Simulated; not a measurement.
Screening note. Bulk modulus and its pressure derivative give the pressure that a small compression needs; a soft, simple solid makes a sensitive pressure gauge, a stiff one a good anvil or seat.

The reference row is fcc Au. Hydrostatic compression by 2 % of the volume (V₀/V = 1.0204), no change of phase.

Levels of theory: B₀, B₀′: PBEsol, Birch–Murnaghan fit of energy against volume; volume per atom: PBEsol, relaxed cell.

Runs started from generated or typed cells of the structure named: fcc Au. Not checked to be the ambient phase: YIn (CsCl type); HfTc (CsCl type); TiTc (CsCl type). Magnetic states: FeAl ferromagnetic, the lowest of the collinear orders tried. Spin–orbit coupling is left out unless named.

Model: linear estimate = B₀ × compression; P = (B₀/B₀′)[(V₀/V)^B₀′ − 1]; modulus under load = B₀ + B₀′P; relative pressure = P/P_ref.

```csv
crystal,B₀ (GPa),B₀′,V (Å³/atom),measured B₀ (GPa),linear estimate (GPa),Murnaghan pressure (GPa),modulus there (GPa),pressure (relative)
FeAl (CsCl type),190,4.3,11.51,152,3.8,4.009,207,1.08
"fcc Au, reference",174,5.8,17.00,182,3.5,3.728,196,1.00
YIn (CsCl type),63.1,4.3,25.47,–,1.3,1.331,68.8,0.23
HfTc (CsCl type),202,4.1,16.80,–,4.0,4.253,219,1.14
CuZn (CsCl type),137,4.9,12.30,116,2.7,2.908,151,0.78
TiTc (CsCl type),220,4.1,14.44,–,4.4,4.632,239,1.24
CsI (CsCl type),12.8,5.3,45.78,–,0.26,0.2728,14.2,0.073
```

Task: Check the column «pressure (relative)» against the rules: one row is wrong. Find and correct it.

Result: The row of YIn (CsCl type) shows 0.23. From its own inputs, relative pressure: 1.331/3.728 = 0.36. The other rows agree with the rules.

With the correction: In order of relative pressure, highest first: TiTc (CsCl type) (1.24 ± 0.19) ≈ HfTc (CsCl type) (1.14 ± 0.17) ≈ FeAl (1.08 ± 0.16) ≈ fcc Au (1.00 ± 0.15), CuZn (0.78 ± 0.12), YIn (CsCl type) (0.36 ± 0.054), CsI (0.073 ± 0.011). The ± follows from allowances picked for this note (B₀ 15 %, the scatter of the misses shown about their mean, B₀′ 0.4), carried to first order and added in quadrature, each row's own inputs moving alone; ≈ joins neighbours closer than their two ± added in quadrature.

B₀, computed minus measured: FeAl +25 %, fcc Au −4 %, CuZn +18 %. With the measured B₀ in place of the computed one, relative pressure becomes fcc Au 1.00, FeAl 0.82, CuZn 0.63, which reorders only rows that stay tied. The measured values are not all on one basis (see the sources).

B₀′ is the least certain number of such a fit, often by half a unit. Where several phases of a formula are at hand, those over 0.1 eV/atom above the lowest were not drawn (by r²SCAN where it compared them, else by the largest value; a layered or molecular lowest phase counts only with a dispersion term); other phases could lie lower still. The rows are a sample and no shortlist: familiar crystals first, some related and some not, whatever their agreement with measurement; tables with many equal figures were not kept. Limits of the draw: no layered crystals, B₀′ of 2 to 8; no unfamiliar magnets, and cubic perovskites only if shown or known to be stable. As a rule kept out of such tables: 4f compounds, open-shell compounds run without a Hubbard term, cells found unstable in the tests at hand, cells close to a higher symmetry, and runs set to a pressure or over 12 % in volume from the crystal's fullest run. A dash marks a value that is not given here.

A measured value of the kinds listed is shown where the reference table holds a checked lead value of that kind for the structure, not marked there as doubtful, approximate or recalled, whatever its agreement with ours; values from the Materials Project, the COD, web pages and sources after 2024 are not used, and direct gaps only where our runs find the gap direct. Measured values: FeAl B₀ (room temperature), as given in arXiv:1910.09660. fcc Au B₀ (static lattice; 0 K value with the zero-point phonon effect removed), as given in Mejia-Rodriguez et al. 2018, arXiv:1807.09216. CuZn B₀ (temperature not stated), as given in Nepal et al. 2020, arXiv:2007.11150. Differences from them hold thermal and zero-point effects unless the basis says static lattice.
